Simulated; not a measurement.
Y, first-principles data

Y:
```cif
data_Y2
_chemical_formula_sum 'Y2'
_space_group_name_H-M_alt 'P63/mmc'
_space_group_IT_number 194
_space_group_name_Hall '-P 6c 2c'
_cell_length_a 3.54334
_cell_length_b 3.54334
_cell_length_c 5.50466
_cell_angle_alpha 90.000
_cell_angle_beta 90.000
_cell_angle_gamma 120.000
loop_
_atom_site_label
_atom_site_type_symbol
_atom_site_symmetry_multiplicity
_atom_site_Wyckoff_symbol
_atom_site_fract_x
_atom_site_fract_y
_atom_site_fract_z
_atom_site_occupancy
Y1 Y 2 d 0.66667 0.33333 0.25000 1
```

Space group P6_3/mmc (No. 194), hcp (Mg type); conventional cell a = b = 3.5433 Å, c = 5.5047 Å, α = β = 90.00°, γ = 120.00°.

Method: LDA (plane waves, PAW). The cell and atoms are relaxed at this level. Other levels are named where they apply.

### Cell and energy

- Volume per atom = 29.93 Å³
- Density = 4.93 g/cm³

### Electronic structure

* **Electronic character**: metallic (no gap)
* **Density of states at the Fermi level**: 2.1 states/eV per atom (mean over ±0.08 eV)

Measured values beside these (the calculation is for a static lattice, so differences also hold thermal and zero-point effects unless the basis says static lattice):

| quantity | measured | LDA | basis and source |
|---|---|---|---|
| V (Å³/atom) | 32.95 | 29.93 | static lattice; 0 K; as given in K. Lejaeghere, V. Van Speybroeck, G. Van Oost et al., Critical reviews in solid state and materials sciences (2013), arXiv:1204.2733 |

Symmetry was held in the LDA relaxation. No spin polarisation was allowed. Axis ratios of metals converge slowly with the k-mesh, so a and c are less sure than the volume. Scalar-relativistic: spin–orbit coupling is off unless named, which matters more the heavier the elements.

Potentials: the earlier of the program's two PAW sets. The files were generated under PBE; for other functionals the program regenerates the frozen cores, and for LDA and PBEsol the local potential too.
